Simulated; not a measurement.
## AlNi: computed property card

AlNi:
```cif
data_AlNi
_chemical_formula_sum 'Ni1 Al1'
_space_group_name_H-M_alt 'Pm-3m'
_space_group_IT_number 221
_space_group_name_Hall '-P 4 2 3'
_cell_length_a 2.86249
_cell_length_b 2.86249
_cell_length_c 2.86249
_cell_angle_alpha 90.000
_cell_angle_beta 90.000
_cell_angle_gamma 90.000
loop_
_atom_site_label
_atom_site_type_symbol
_atom_site_symmetry_multiplicity
_atom_site_Wyckoff_symbol
_atom_site_fract_x
_atom_site_fract_y
_atom_site_fract_z
_atom_site_occupancy
Ni1 Ni 1 a 0.00000 0.00000 0.00000 1
Al1 Al 1 b 0.50000 0.50000 0.50000 1
```

Space group Pm-3m (No. 221), CsCl type; conventional cell a = 2.8625 Å, b = 2.8625 Å, c = 2.8625 Å, α = 90.00°, β = 90.00°, γ = 90.00°.

Method: DFT-PBEsol with PAW potentials. Structure relaxed to zero pressure with the same functional. Other levels are named where they apply.

Cell and energy:

```
Quantity                                                       Value
-----------------------------------------------------  -------------
Volume per atom                                             11.73 Å³
Density                                                   6.07 g/cm³
Formation energy from the elements (no fitted shifts)  -0.67 eV/atom
```

Electronic structure:

```
Property                                                                     Value
------------------------------------  --------------------------------------------
Electronic character                                             metallic (no gap)
Density of states at the Fermi level  0.41 states/eV per atom (mean over ±0.08 eV)
```

Magnetism:

```
Property                                           Value
--------------  ----------------------------------------
Magnetic order  non-magnetic (starting moments vanished)
```

Mechanics:

```
Quantity                                                                       Value
--------------------------------------------  --------------------------------------
Bulk modulus (Birch–Murnaghan fit)                                           173 GPa
Pressure derivative B′                                                           4.3
Elastic constants (relaxed ions, GPa)                C11 = 224, C12 = 147, C44 = 128
Mechanical stability                          stable (all eigenvalues of C positive)
Hill bulk and shear moduli                                          173 and 79.2 GPa
Young's modulus                                                              206 GPa
Poisson's ratio                                                                 0.30
Debye temperature from the elastic constants                                   529 K
```

Phonons:

```
Item                                            Value
-----------------------------  ----------------------
Highest zone-centre frequency                302 cm⁻¹
Zone-centre stability          no imaginary mode at Γ
```

Measured values beside these (the calculation is for a static lattice, so differences also hold thermal and zero-point effects unless the basis says static lattice):

| quantity | measured | PBEsol | basis and source |
|---|---|---|---|
| a (Å) | 2.882 | 2.862 | static lattice; 0 K; as given in H. Levämäki, M. P. J. Punkkinen, K. Kokko et al., Physical Review B (2014), arXiv:1402.3671 |
| B₀ (GPa) | 156 | 173 | room temperature; as given in arXiv:1910.09660 |
| ΔH_f (eV/atom) | -0.64 | -0.67 | room temperature; 298 K; as given in Amanda Wang, Ryan Kingsbury, Matthew McDermott et al., Scientific Reports (2021), doi:10.1038/s41598-021-94550-5 |

Symmetry was held in the PBEsol relaxation. The workflow began spin-polarised and lost its moments. As this level gives no gap, shear constants depend on the k-mesh and smearing (Fermi–Dirac, 0.1 eV here). As this level gives no gap, phonon frequencies hold no LO–TO term and depend on the k-mesh and smearing (Fermi–Dirac, 0.1 eV here). The references are the lowest solids computed at this level, not always the standard phases.

Potentials: the later of the program's two PAW sets.
